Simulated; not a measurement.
# BH3O (triplet): wB97M-V, B2PLYP, RPA-PBE over a scan of the distance B1–H4 along a hydrogen transfer, cc-pVDZ

Aim: run BH3O (triplet) with these functionals over a scan of the distance B1–H4 along a hydrogen transfer, and hold them against the top wave-function level at the same points.

The runs use an electronic-structure code, Gaussian basis; cc-pVDZ, all electrons in the functionals, frozen cores in the correlation of double hybrids and RPA.

To be run: wB97M-V, B2PLYP, RPA-PBE, at 1.110 Å; 1.194 Å; 1.280 Å; 1.366 Å; 1.453 Å; 1.539 Å; 1.626 Å; 1.712 Å; 1.799 Å.

17 further runs of the same task are left out: 8 for a known fault of the program, 1 for a mislabelled method, 8 that didn't finish.

### Step 1. The geometry

The geometry derives from fragments relaxed apart (PBE0/def2-TZVP) and kept rigid, so it is no stationary point. A hydrogen atom is moved between rigid fragments.

5 atoms, charge 0, spin multiplicity 3.

Atoms are counted from 1 here; the program's logs count them from 0.

Bond lengths: B1–H2 1.193 Å, B1–H3 1.193 Å, B1–H4 1.193 Å. Angles: H2–B1–H3 120.0°, H2–B1–H4 120.0°, H3–B1–H4 120.0°.

Geometry (Å):

```xyz
5
BH3O
B    -1.49568    0.00000    0.00000
H    -2.09241    1.03357    0.00000
H    -2.09241   -1.03357    0.00000
H    -0.30221    0.00000    0.00000
O     1.29332    0.00000    0.00000
```

No dispersion term is added; wB97M-V holds VV10 nonlocal correlation.

The geometry shown and the zero of energy belong to the point 1.194 Å. The yardstick, UCCSDT(Q), and other wave-function levels (R restricted, U unrestricted, valence and pair active spaces) come from earlier runs.

### Step 2. wB97M-V, 1.110 Å

in.yaml reads:

```yaml
crystal:
  periodic: [false, false, false]
  atoms:
    - {symbol: B, position_ang: [-1.492856, 0.000000, 0.000000]}
    - {symbol: H, position_ang: [-2.089589, 1.033571, 0.000000]}
    - {symbol: H, position_ang: [-2.089589, -1.033571, 0.000000]}
    - {symbol: H, position_ang: [-0.382856, 0.000000, 0.000000]}
    - {symbol: O, position_ang: [1.296144, 0.000000, 0.000000]}
basis:
  gaussian: {orbitals: cc-pVDZ}
magnetization: {spin_polarized: true, initial_magnetization: 2}
hamiltonian: {xc: {name: wB97M-V}}
output: {orbitals: {seedname: orbitals}}
```

On the command line:

```sh
> dft run in.yaml --threads 1 --pin off --events-out ev --progress --plain --max-ram 2393MiB
```

Standard output, shortened:

```text
Functional definition: wB97M-V
  name "wB97M-V"
  cite "Mardirossian & Head-Gordon, J. Chem. Phys. 144, 214110 (2016) doi:10.1063/1.4952647"
  cite "Becke, J. Chem. Phys. 107, 8554 (1997) doi:10.1063/1.475007"
  cite "Vydrov & Van Voorhis, J. Chem. Phys. 133, 244103 (2010) doi:10.1063/1.3521275"
  # Of w^i u^j: cxij and so on, Table III.
[...]
  gx(w, u) = 1 - cx + cx01*u + cx10*w
  gss(w, u) = css00 + css04*u^4 + css10*w + css20*w^2 + css43*w^4*u^3
  gos(w, u) = cos00 + cos10*w + (cos20 + cos21*u)*w^2 + (cos60 + cos61*u)*w^6
[...]
      + integral(e_c_pw_mod_opposite_spin*gos(b97_w_opposite, b97_u_opposite)) + vv10(b, c)
463 factors; their error is unknown
131 factors; integrals over basis functions are off by at most 3.8e-5 eV
[...]
mean field -2764.92769795 eV, -101.6092187644 hartree, gradient 9.0e-7 eV, S^2 2.003759; 2 other end points of the search recorded, 0 dependent functions left out
reference -2764.92772657 eV, -101.6092198160 hartree; 9, 7 occupied and 34, 36 virtual orbitals, 463 factors
Total energy: -2764.92772657 eV, -101.6092198160 hartree
```

Run time: 9 s. Hardware: 1 thread of Arm Neoverse V1, shared host.

From the report: ⟨S²⟩ of the determinant 2.004 (pure triplet: 2.00).

### Step 3. wB97M-V, 1.194 Å

in.yaml reads:

```yaml
crystal:
  periodic: [false, false, false]
  atoms:
    - {symbol: B, position_ang: [-1.495676, 0.000000, 0.000000]}
    - {symbol: H, position_ang: [-2.092409, 1.033571, 0.000000]}
    - {symbol: H, position_ang: [-2.092409, -1.033571, 0.000000]}
    - {symbol: H, position_ang: [-0.302211, 0.000000, 0.000000]}
    - {symbol: O, position_ang: [1.293324, 0.000000, 0.000000]}
basis:
  gaussian: {orbitals: cc-pVDZ}
magnetization: {spin_polarized: true, initial_magnetization: 2}
hamiltonian: {xc: {name: wB97M-V}}
output: {forces: true, orbitals: {seedname: orbitals}}
```

The command is unchanged.

Standard output:

```text
Functional definition: wB97M-V
  name "wB97M-V"
  cite "Mardirossian & Head-Gordon, J. Chem. Phys. 144, 214110 (2016) doi:10.1063/1.4952647"
  cite "Becke, J. Chem. Phys. 107, 8554 (1997) doi:10.1063/1.475007"
  cite "Vydrov & Van Voorhis, J. Chem. Phys. 133, 244103 (2010) doi:10.1063/1.3521275"
  # Of w^i u^j: cxij and so on, Table III.
  parameter omega = 0.3/bohr
  parameter cx = 0.15
  parameter cx01 = 1.007
  parameter cx10 = 0.259
  parameter css00 = 0.443
  parameter css04 = -1.437
  parameter css10 = -4.535
  parameter css20 = -3.390
  parameter css43 = 4.278
  parameter cos00 = 1.000
  parameter cos10 = 1.358
  parameter cos20 = 2.924
  parameter cos21 = -8.812
  parameter cos60 = -1.390
  parameter cos61 = 9.142
  parameter b = 6.0
  parameter c = 0.01
  gx(w, u) = 1 - cx + cx01*u + cx10*w
  gss(w, u) = css00 + css04*u^4 + css10*w + css20*w^2 + css43*w^4*u^3
  gos(w, u) = cos00 + cos10*w + (cos20 + cos21*u)*w^2 + (cos60 + cos61*u)*w^6
  exchange = spin_sum(e_x_unif_sr(omega)*gx(b97_w, b97_u_x)) + cx*exact_x_sr(omega) + exact_x_lr(omega)
  correlation = spin_sum(e_c_pw_mod_same_spin*gss(b97_w, b97_u_same))
      + integral(e_c_pw_mod_opposite_spin*gos(b97_w_opposite, b97_u_opposite)) + vv10(b, c)
386 factors; integrals over basis functions are off by at most 1.3e-3 eV
131 factors; integrals over basis functions are off by at most 3.7e-5 eV
mean field evaluation 1: about -2764.2304 eV, gradient 9.4e0 eV
mean field evaluation 2: about -2764.7473 eV, gradient 7.4e0 eV
mean field evaluation 4: about -2765.0192 eV, gradient 4.4e-1 eV
mean field evaluation 8: about -2765.0263 eV, gradient 4.1e-2 eV
mean field evaluation 16: about -2765.0263 eV, gradient 3.7e-5 eV
mean field evaluation 32: about -2765.0208 eV, gradient 1.3e0 eV
mean field -2765.02634847 eV, -101.6128441043 hartree, gradient 5.1e-10 eV, S^2 2.004620; 2 other end points of the search recorded, 0 dependent functions left out
the calculation of the forces begins
reference -2765.02637717 eV, -101.6128451587 hartree; 9, 7 occupied and 34, 36 virtual orbitals, 386 factors
Total energy: -2765.02637717 eV, -101.6128451587 hartree
Atom 0 at    -1.495676     0.000000     0.000000 Å, force    -0.700171    -0.000000     0.000000 eV/Å
Atom 1 at    -2.092409     1.033571     0.000000 Å, force    -0.012264     0.179752     0.000000 eV/Å
Atom 2 at    -2.092409    -1.033571     0.000000 Å, force    -0.012264    -0.179752    -0.000000 eV/Å
Atom 3 at    -0.302211     0.000000     0.000000 Å, force     0.091459     0.000000     0.000000 eV/Å
Atom 4 at     1.293324     0.000000     0.000000 Å, force     0.633240     0.000000    -0.000000 eV/Å
Dipole moment:    -0.136001     0.000000    -0.000000 e Å
```

Run time: 22 s. Hardware: 1 thread of Arm Neoverse V1, shared host.

From the report: ⟨S²⟩ of the determinant 2.005 (pure triplet: 2.00).

### Step 4. wB97M-V, 1.280 Å

in.yaml reads:

```yaml
crystal:
  periodic: [false, false, false]
  atoms:
    - {symbol: B, position_ang: [-1.498599, 0.000000, 0.000000]}
    - {symbol: H, position_ang: [-2.095333, 1.033571, 0.000000]}
    - {symbol: H, position_ang: [-2.095333, -1.033571, 0.000000]}
    - {symbol: H, position_ang: [-0.218599, 0.000000, 0.000000]}
    - {symbol: O, position_ang: [1.290401, 0.000000, 0.000000]}
basis:
  gaussian: {orbitals: cc-pVDZ}
magnetization: {spin_polarized: true, initial_magnetization: 2}
hamiltonian: {xc: {name: wB97M-V}}
output: {orbitals: {seedname: orbitals}}
```

Same command.

Standard output, shortened:

```text
Functional definition: wB97M-V
  name "wB97M-V"
  cite "Mardirossian & Head-Gordon, J. Chem. Phys. 144, 214110 (2016) doi:10.1063/1.4952647"
  cite "Becke, J. Chem. Phys. 107, 8554 (1997) doi:10.1063/1.475007"
  cite "Vydrov & Van Voorhis, J. Chem. Phys. 133, 244103 (2010) doi:10.1063/1.3521275"
  # Of w^i u^j: cxij and so on, Table III.
[...]
  gx(w, u) = 1 - cx + cx01*u + cx10*w
[...]
      + integral(e_c_pw_mod_opposite_spin*gos(b97_w_opposite, b97_u_opposite)) + vv10(b, c)
463 factors; their error is unknown
131 factors; integrals over basis functions are off by at most 3.7e-5 eV
[...]
mean field -2764.96933211 eV, -101.6107487914 hartree, gradient 5.3e-6 eV, S^2 2.006177; 2 other end points of the search recorded, 0 dependent functions left out
reference -2764.96936092 eV, -101.6107498502 hartree; 9, 7 occupied and 34, 36 virtual orbitals, 463 factors
Total energy: -2764.96936092 eV, -101.6107498502 hartree
```

Run time: 9.5 s. Hardware: 1 thread of Arm Neoverse V1, shared host.

From the report: ⟨S²⟩ of the determinant 2.006 (pure triplet: 2.00).

From 1.194 Å: +5.5 kJ/mol.

### Step 5. wB97M-V, 1.366 Å

in.yaml reads:

```yaml
crystal:
  periodic: [false, false, false]
  atoms:
    - {symbol: B, position_ang: [-1.501505, 0.000000, 0.000000]}
    - {symbol: H, position_ang: [-2.098238, 1.033571, 0.000000]}
    - {symbol: H, position_ang: [-2.098238, -1.033571, 0.000000]}
    - {symbol: H, position_ang: [-0.135505, 0.000000, 0.000000]}
    - {symbol: O, position_ang: [1.287495, 0.000000, 0.000000]}
basis:
  gaussian: {orbitals: cc-pVDZ}
magnetization: {spin_polarized: true, initial_magnetization: 2}
hamiltonian: {xc: {name: wB97M-V}}
output: {forces: true, orbitals: {seedname: orbitals}}
```

The command is unchanged.

Standard output:

```text
Functional definition: wB97M-V
  name "wB97M-V"
  cite "Mardirossian & Head-Gordon, J. Chem. Phys. 144, 214110 (2016) doi:10.1063/1.4952647"
  cite "Becke, J. Chem. Phys. 107, 8554 (1997) doi:10.1063/1.475007"
  cite "Vydrov & Van Voorhis, J. Chem. Phys. 133, 244103 (2010) doi:10.1063/1.3521275"
  # Of w^i u^j: cxij and so on, Table III.
  parameter omega = 0.3/bohr
  parameter cx = 0.15
  parameter cx01 = 1.007
  parameter cx10 = 0.259
  parameter css00 = 0.443
  parameter css04 = -1.437
  parameter css10 = -4.535
  parameter css20 = -3.390
  parameter css43 = 4.278
  parameter cos00 = 1.000
  parameter cos10 = 1.358
  parameter cos20 = 2.924
  parameter cos21 = -8.812
  parameter cos60 = -1.390
  parameter cos61 = 9.142
  parameter b = 6.0
  parameter c = 0.01
  gx(w, u) = 1 - cx + cx01*u + cx10*w
  gss(w, u) = css00 + css04*u^4 + css10*w + css20*w^2 + css43*w^4*u^3
  gos(w, u) = cos00 + cos10*w + (cos20 + cos21*u)*w^2 + (cos60 + cos61*u)*w^6
  exchange = spin_sum(e_x_unif_sr(omega)*gx(b97_w, b97_u_x)) + cx*exact_x_sr(omega) + exact_x_lr(omega)
  correlation = spin_sum(e_c_pw_mod_same_spin*gss(b97_w, b97_u_same))
      + integral(e_c_pw_mod_opposite_spin*gos(b97_w_opposite, b97_u_opposite)) + vv10(b, c)
386 factors; integrals over basis functions are off by at most 1.4e-3 eV
131 factors; integrals over basis functions are off by at most 3.7e-5 eV
mean field evaluation 1: about -2763.8040 eV, gradient 1.2e1 eV
mean field evaluation 2: about -2764.2470 eV, gradient 1.2e1 eV
mean field evaluation 4: about -2764.8330 eV, gradient 5.6e-1 eV
mean field evaluation 8: about -2764.8428 eV, gradient 1.1e-2 eV
mean field evaluation 16: about -2764.8428 eV, gradient 4.0e-5 eV
mean field evaluation 32: about -2764.8427 eV, gradient 4.8e-3 eV
mean field -2764.84276545 eV, -101.6060975527 hartree, gradient 1.1e-10 eV, S^2 2.008487; 2 other end points of the search recorded, 0 dependent functions left out
the calculation of the forces begins
reference -2764.84279441 eV, -101.6060986167 hartree; 9, 7 occupied and 34, 36 virtual orbitals, 386 factors
Total energy: -2764.84279441 eV, -101.6060986167 hartree
Atom 0 at    -1.501505     0.000000     0.000000 Å, force     1.151427    -0.000000     0.000000 eV/Å
Atom 1 at    -2.098238     1.033571     0.000000 Å, force     0.122870     0.234551    -0.000000 eV/Å
Atom 2 at    -2.098238    -1.033571     0.000000 Å, force     0.122870    -0.234551    -0.000000 eV/Å
Atom 3 at    -0.135505     0.000000     0.000000 Å, force    -1.560016    -0.000000    -0.000000 eV/Å
Atom 4 at     1.287495     0.000000     0.000000 Å, force     0.162849     0.000000     0.000000 eV/Å
Dipole moment:    -0.283073     0.000000    -0.000000 e Å
```

It took 23 s on 1 thread of Arm Neoverse V1, shared host.

From the report: ⟨S²⟩ of the determinant 2.008 (pure triplet: 2.00).

From 1.194 Å: +17.7 kJ/mol.

### Step 6. wB97M-V, 1.453 Å

in.yaml reads:

```yaml
crystal:
  periodic: [false, false, false]
  atoms:
    - {symbol: B, position_ang: [-1.504444, 0.000000, 0.000000]}
    - {symbol: H, position_ang: [-2.101178, 1.033571, 0.000000]}
    - {symbol: H, position_ang: [-2.101178, -1.033571, 0.000000]}
    - {symbol: H, position_ang: [-0.051444, 0.000000, 0.000000]}
    - {symbol: O, position_ang: [1.284556, 0.000000, 0.000000]}
basis:
  gaussian: {orbitals: cc-pVDZ}
magnetization: {spin_polarized: true, initial_magnetization: 2}
hamiltonian: {xc: {name: wB97M-V}}
output: {forces: true, orbitals: {seedname: orbitals}}
```

The command is unchanged.

Standard output:

```text
Functional definition: wB97M-V
  name "wB97M-V"
  cite "Mardirossian & Head-Gordon, J. Chem. Phys. 144, 214110 (2016) doi:10.1063/1.4952647"
  cite "Becke, J. Chem. Phys. 107, 8554 (1997) doi:10.1063/1.475007"
  cite "Vydrov & Van Voorhis, J. Chem. Phys. 133, 244103 (2010) doi:10.1063/1.3521275"
  # Of w^i u^j: cxij and so on, Table III.
  parameter omega = 0.3/bohr
  parameter cx = 0.15
  parameter cx01 = 1.007
  parameter cx10 = 0.259
  parameter css00 = 0.443
  parameter css04 = -1.437
  parameter css10 = -4.535
  parameter css20 = -3.390
  parameter css43 = 4.278
  parameter cos00 = 1.000
  parameter cos10 = 1.358
  parameter cos20 = 2.924
  parameter cos21 = -8.812
  parameter cos60 = -1.390
  parameter cos61 = 9.142
  parameter b = 6.0
  parameter c = 0.01
  gx(w, u) = 1 - cx + cx01*u + cx10*w
  gss(w, u) = css00 + css04*u^4 + css10*w + css20*w^2 + css43*w^4*u^3
  gos(w, u) = cos00 + cos10*w + (cos20 + cos21*u)*w^2 + (cos60 + cos61*u)*w^6
  exchange = spin_sum(e_x_unif_sr(omega)*gx(b97_w, b97_u_x)) + cx*exact_x_sr(omega) + exact_x_lr(omega)
  correlation = spin_sum(e_c_pw_mod_same_spin*gss(b97_w, b97_u_same))
      + integral(e_c_pw_mod_opposite_spin*gos(b97_w_opposite, b97_u_opposite)) + vv10(b, c)
388 factors; integrals over basis functions are off by at most 1.4e-3 eV
131 factors; integrals over basis functions are off by at most 3.6e-5 eV
mean field evaluation 1: about -2763.6549 eV, gradient 1.3e1 eV
mean field evaluation 2: about -2764.0068 eV, gradient 1.3e1 eV
mean field evaluation 4: about -2764.7162 eV, gradient 5.3e-1 eV
mean field evaluation 8: about -2764.7250 eV, gradient 1.3e-2 eV
mean field evaluation 16: about -2764.7250 eV, gradient 4.1e-5 eV
mean field evaluation 32: about -2764.7249 eV, gradient 4.0e-3 eV
mean field -2764.72495904 eV, -101.6017682470 hartree, gradient 1.7e-10 eV, S^2 2.010831; 2 other end points of the search recorded, 0 dependent functions left out
the calculation of the forces begins
reference -2764.72498813 eV, -101.6017693160 hartree; 9, 7 occupied and 34, 36 virtual orbitals, 388 factors
Total energy: -2764.72498813 eV, -101.6017693160 hartree
Atom 0 at    -1.504444     0.000000     0.000000 Å, force     1.083223    -0.000000     0.000000 eV/Å
Atom 1 at    -2.101178     1.033571     0.000000 Å, force     0.185617     0.270911     0.000000 eV/Å
Atom 2 at    -2.101178    -1.033571     0.000000 Å, force     0.185617    -0.270911     0.000000 eV/Å
Atom 3 at    -0.051444     0.000000     0.000000 Å, force    -1.016635    -0.000000    -0.000000 eV/Å
Atom 4 at     1.284556     0.000000     0.000000 Å, force    -0.437822    -0.000000    -0.000000 eV/Å
Dipole moment:    -0.361521    -0.000000    -0.000000 e Å
```

It took 27 s on 1 thread of Arm Neoverse V1, shared host.

From the report: ⟨S²⟩ of the determinant 2.011 (pure triplet: 2.00).

From 1.194 Å: +29.1 kJ/mol.

### Step 7. wB97M-V, 1.539 Å

in.yaml reads:

```yaml
crystal:
  periodic: [false, false, false]
  atoms:
    - {symbol: B, position_ang: [-1.507350, 0.000000, 0.000000]}
    - {symbol: H, position_ang: [-2.104083, 1.033571, 0.000000]}
    - {symbol: H, position_ang: [-2.104083, -1.033571, 0.000000]}
    - {symbol: H, position_ang: [0.031650, 0.000000, 0.000000]}
    - {symbol: O, position_ang: [1.281650, 0.000000, 0.000000]}
basis:
  gaussian: {orbitals: cc-pVDZ}
magnetization: {spin_polarized: true, initial_magnetization: 2}
hamiltonian: {xc: {name: wB97M-V}}
output: {orbitals: {seedname: orbitals}}
```

Launched as before.

Standard output, shortened:

```text
Functional definition: wB97M-V
  name "wB97M-V"
  cite "Mardirossian & Head-Gordon, J. Chem. Phys. 144, 214110 (2016) doi:10.1063/1.4952647"
  cite "Becke, J. Chem. Phys. 107, 8554 (1997) doi:10.1063/1.475007"
  cite "Vydrov & Van Voorhis, J. Chem. Phys. 133, 244103 (2010) doi:10.1063/1.3521275"
  # Of w^i u^j: cxij and so on, Table III.
[...]
  gx(w, u) = 1 - cx + cx01*u + cx10*w
[...]
      + integral(e_c_pw_mod_opposite_spin*gos(b97_w_opposite, b97_u_opposite)) + vv10(b, c)
463 factors; their error is unknown
131 factors; integrals over basis functions are off by at most 3.6e-5 eV
[...]
mean field -2764.68282693 eV, -101.6002199205 hartree, gradient 2.8e-6 eV, S^2 2.011251; 2 other end points of the search recorded, 0 dependent functions left out
reference -2764.68285618 eV, -101.6002209952 hartree; 9, 7 occupied and 34, 36 virtual orbitals, 463 factors
Total energy: -2764.68285618 eV, -101.6002209952 hartree
```

Run time: 70 s. Hardware: 1 thread of Arm Neoverse V1, shared host.

From the report: ⟨S²⟩ of the determinant 2.011 (pure triplet: 2.00).

From 1.194 Å: +33.1 kJ/mol.

### Step 8. wB97M-V, 1.626 Å

in.yaml reads:

```yaml
crystal:
  periodic: [false, false, false]
  atoms:
    - {symbol: B, position_ang: [-1.510289, 0.000000, 0.000000]}
    - {symbol: H, position_ang: [-2.107022, 1.033571, 0.000000]}
    - {symbol: H, position_ang: [-2.107022, -1.033571, 0.000000]}
    - {symbol: H, position_ang: [0.115711, 0.000000, 0.000000]}
    - {symbol: O, position_ang: [1.278711, 0.000000, 0.000000]}
basis:
  gaussian: {orbitals: cc-pVDZ}
magnetization: {spin_polarized: true, initial_magnetization: 2}
hamiltonian: {xc: {name: wB97M-V}}
output: {orbitals: {seedname: orbitals}}
```

Launched as before.

Standard output, shortened:

```text
Functional definition: wB97M-V
  name "wB97M-V"
  cite "Mardirossian & Head-Gordon, J. Chem. Phys. 144, 214110 (2016) doi:10.1063/1.4952647"
  cite "Becke, J. Chem. Phys. 107, 8554 (1997) doi:10.1063/1.475007"
  cite "Vydrov & Van Voorhis, J. Chem. Phys. 133, 244103 (2010) doi:10.1063/1.3521275"
  # Of w^i u^j: cxij and so on, Table III.
[...]
  gx(w, u) = 1 - cx + cx01*u + cx10*w
[...]
      + integral(e_c_pw_mod_opposite_spin*gos(b97_w_opposite, b97_u_opposite)) + vv10(b, c)
463 factors; their error is unknown
131 factors; integrals over basis functions are off by at most 3.6e-5 eV
[...]
mean field -2764.73620835 eV, -101.6021816514 hartree, gradient 2.9e-6 eV, S^2 2.009193; 2 other end points of the search recorded, 0 dependent functions left out
reference -2764.73623765 eV, -101.6021827279 hartree; 9, 7 occupied and 34, 36 virtual orbitals, 463 factors
Total energy: -2764.73623765 eV, -101.6021827279 hartree
```

Wall time 52 s (1 thread of Arm Neoverse V1, shared host).

From the report: ⟨S²⟩ of the determinant 2.009 (pure triplet: 2.00).

From 1.194 Å: +28.0 kJ/mol.

### Step 9. wB97M-V, 1.712 Å

in.yaml reads:

```yaml
crystal:
  periodic: [false, false, false]
  atoms:
    - {symbol: B, position_ang: [-1.513194, 0.000000, 0.000000]}
    - {symbol: H, position_ang: [-2.109928, 1.033571, 0.000000]}
    - {symbol: H, position_ang: [-2.109928, -1.033571, 0.000000]}
    - {symbol: H, position_ang: [0.198806, 0.000000, 0.000000]}
    - {symbol: O, position_ang: [1.275806, 0.000000, 0.000000]}
basis:
  gaussian: {orbitals: cc-pVDZ}
magnetization: {spin_polarized: true, initial_magnetization: 2}
hamiltonian: {xc: {name: wB97M-V}}
output: {forces: true, orbitals: {seedname: orbitals}}
```

Launched as before.

Standard output:

```text
Functional definition: wB97M-V
  name "wB97M-V"
  cite "Mardirossian & Head-Gordon, J. Chem. Phys. 144, 214110 (2016) doi:10.1063/1.4952647"
  cite "Becke, J. Chem. Phys. 107, 8554 (1997) doi:10.1063/1.475007"
  cite "Vydrov & Van Voorhis, J. Chem. Phys. 133, 244103 (2010) doi:10.1063/1.3521275"
  # Of w^i u^j: cxij and so on, Table III.
  parameter omega = 0.3/bohr
  parameter cx = 0.15
  parameter cx01 = 1.007
  parameter cx10 = 0.259
  parameter css00 = 0.443
  parameter css04 = -1.437
  parameter css10 = -4.535
  parameter css20 = -3.390
  parameter css43 = 4.278
  parameter cos00 = 1.000
  parameter cos10 = 1.358
  parameter cos20 = 2.924
  parameter cos21 = -8.812
  parameter cos60 = -1.390
  parameter cos61 = 9.142
  parameter b = 6.0
  parameter c = 0.01
  gx(w, u) = 1 - cx + cx01*u + cx10*w
  gss(w, u) = css00 + css04*u^4 + css10*w + css20*w^2 + css43*w^4*u^3
  gos(w, u) = cos00 + cos10*w + (cos20 + cos21*u)*w^2 + (cos60 + cos61*u)*w^6
  exchange = spin_sum(e_x_unif_sr(omega)*gx(b97_w, b97_u_x)) + cx*exact_x_sr(omega) + exact_x_lr(omega)
  correlation = spin_sum(e_c_pw_mod_same_spin*gss(b97_w, b97_u_same))
      + integral(e_c_pw_mod_opposite_spin*gos(b97_w_opposite, b97_u_opposite)) + vv10(b, c)
388 factors; integrals over basis functions are off by at most 1.5e-3 eV
131 factors; integrals over basis functions are off by at most 3.6e-5 eV
mean field evaluation 1: about -2763.7613 eV, gradient 1.5e1 eV
mean field evaluation 2: about -2764.1728 eV, gradient 1.3e1 eV
mean field evaluation 4: about -2764.8287 eV, gradient 2.7e-1 eV
mean field evaluation 8: about -2764.8313 eV, gradient 1.8e-2 eV
mean field evaluation 16: about -2764.8313 eV, gradient 3.2e-5 eV
mean field evaluation 32: about -2764.8322 eV, gradient 3.7e-3 eV
mean field evaluation 64: about -2764.8331 eV, gradient 6.0e-3 eV
mean field -2764.83322573 eV, -101.6057469741 hartree, gradient 1.9e-10 eV, S^2 2.006361; 2 other end points of the search recorded, 0 dependent functions left out
the calculation of the forces begins
reference -2764.83325503 eV, -101.6057480511 hartree; 9, 7 occupied and 34, 36 virtual orbitals, 388 factors
Total energy: -2764.83325503 eV, -101.6057480511 hartree
Atom 0 at    -1.513194     0.000000     0.000000 Å, force    -0.607995     0.000000    -0.000000 eV/Å
Atom 1 at    -2.109928     1.033571     0.000000 Å, force     0.287418     0.369033    -0.000000 eV/Å
Atom 2 at    -2.109928    -1.033571     0.000000 Å, force     0.287418    -0.369033     0.000000 eV/Å
Atom 3 at     0.198806     0.000000     0.000000 Å, force     0.988807     0.000000     0.000000 eV/Å
Atom 4 at     1.275806     0.000000     0.000000 Å, force    -0.955648    -0.000000     0.000000 eV/Å
Dipole moment:    -0.472788    -0.000000    -0.000000 e Å
```

Run time: 51 s. Hardware: 1 thread of Arm Neoverse V1, shared host.

From the report: ⟨S²⟩ of the determinant 2.006 (pure triplet: 2.00).

From 1.194 Å: +18.6 kJ/mol.

(Continued in part 2 of 3.)
